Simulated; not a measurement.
CoSi2 (fluorite or antifluorite type, Fm-3m) is relaxed with the unnamed program at the LDA level (PAW). What lattice parameters of the conventional cell result?

a = 5.274 Å.

Is it a metal or does it have a gap at this level?

No gap at this level.

Measured, for comparison: a (Å) 5.365 [room temperature; as given in Ganesh Hegde, R. Chris Bowen, Applied Physics Letters (2014), arXiv:1405.1317] against 5.274. The calculation is for a static lattice.

The cell was relaxed with LDA under the symmetry of its start; phonons on a q-mesh show no instability. No spin polarisation was allowed.

Potentials: the later of the program's two PAW sets.
